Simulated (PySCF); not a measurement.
F2, triplet, at the geometry of the source list (a higher spin typed on purpose: for a closed-shell molecule this is an excited state) (in this run its highest filled SCF level lies above zero, so its values depend strongly on the basis, on diffuse functions most of all), atoms displaced at random by about 0.08 Å a coordinate; PBE/STO-3G, gradient run with PySCF.

PySCF was given this input:
```python
from pyscf import gto, scf, dft

mol = gto.Mole()
mol.atom = '''
    F     0.78001245   -0.01854382   -0.03395501
    F    -0.66145053   -0.02171829   -0.03398550
'''
mol.basis = 'sto-3g'
mol.spin = 2
mol.verbose = 4
mol.build()

mf = dft.UKS(mol)
mf.xc = 'pbe'
mf.conv_tol = 1e-4
mf.kernel()
g = mf.nuc_grad_method()
grad = g.kernel()
```

What the program printed (banner, timings and long lists left out):

```
PySCF version 2.14.0

[INPUT] verbose = 4
[INPUT] num. atoms = 2
[INPUT] num. electrons = 18
[INPUT] charge = 0
[INPUT] spin (= nelec alpha-beta = 2S) = 2
[INPUT] symmetry False subgroup None
[INPUT] Mole.unit = angstrom
[INPUT] Symbol           X                Y                Z      unit          X                Y                Z       unit  Magmom
[INPUT]  1 F      0.780012450000  -0.018543820000  -0.033955010000 AA    1.474009904251  -0.035042741103  -0.064165669457 Bohr   0.0
[INPUT]  2 F     -0.661450530000  -0.021718290000  -0.033985500000 AA   -1.249960346648  -0.041041619994  -0.064223287206 Bohr   0.0

nuclear repulsion = 29.7359354543927
number of shells = 6
number of NR pGTOs = 30
number of NR cGTOs = 10
basis = sto-3g
ecp = {}

******** <class 'pyscf.dft.uks.UKS'> ********
method = UKS
initial guess = minao
damping factor = 0
level_shift factor = 0
DIIS = <class 'pyscf.scf.diis.CDIIS'>
diis_start_cycle = 1
diis_space = 8
diis_damp = 0
SCF conv_tol = 0.0001
SCF conv_tol_grad = None
SCF max_cycles = 50
direct_scf = True
direct_scf_tol = 1e-13
number electrons alpha = 10  beta = 8
XC library pyscf.dft.libxc version 7.1.2
    S. Lehtola, C. Steigemann, M. J. T. Oliveira, and M. A. L. Marques,  SoftwareX 7, 1–5 (2018)
XC functionals = pbe
    J. P. Perdew, K. Burke, and M. Ernzerhof,  Phys. Rev. Lett. 77, 3865 (1996)
    J. P. Perdew, K. Burke, and M. Ernzerhof,  Phys. Rev. Lett. 78, 1396 (1997)
    J. P. Perdew, K. Burke, and M. Ernzerhof,  Phys. Rev. Lett. 77, 3865 (1996)
    J. P. Perdew, K. Burke, and M. Ernzerhof,  Phys. Rev. Lett. 78, 1396 (1997)
radial grids:
    Treutler-Ahlrichs [JCP 102, 346 (1995); DOI:10.1063/1.469408] (M4) radial grids

becke partition: Becke, JCP 88, 2547 (1988); DOI:10.1063/1.454033
pruning grids: <function nwchem_prune>
grids dens level: 3
symmetrized grids: False
atomic radii adjust function: <function treutler_atomic_radii_adjust>
small_rho_cutoff = 0
Set gradient conv threshold to 0.01
tot grids = 28528
init E= -196.462224027933
cycle= 1 E= -196.370291742513  delta_E= 0.0919  |g|= 0.00843  |ddm|= 1.44
cycle= 2 E= -196.370347597224  delta_E= -5.59e-05  |g|= 0.000967  |ddm|= 0.0151
Extra cycle  E= -196.370348410945  delta_E= -8.14e-07  |g|= 0.000117  |ddm|= 0.00183
converged SCF energy = -196.370348410945  <S^2> = 2  2S+1 = 3

******** <class 'pyscf.grad.uks.Gradients'> for <class 'pyscf.dft.uks.UKS'> ********
unit = Eh/Bohr
grid_response = False
--------------- UKS gradients ---------------
         x                y                z
0 F    -0.2003842566    -0.0004424312    -0.0000042455
1 F     0.2003842566     0.0004424312     0.0000042455
----------------------------------------------
```
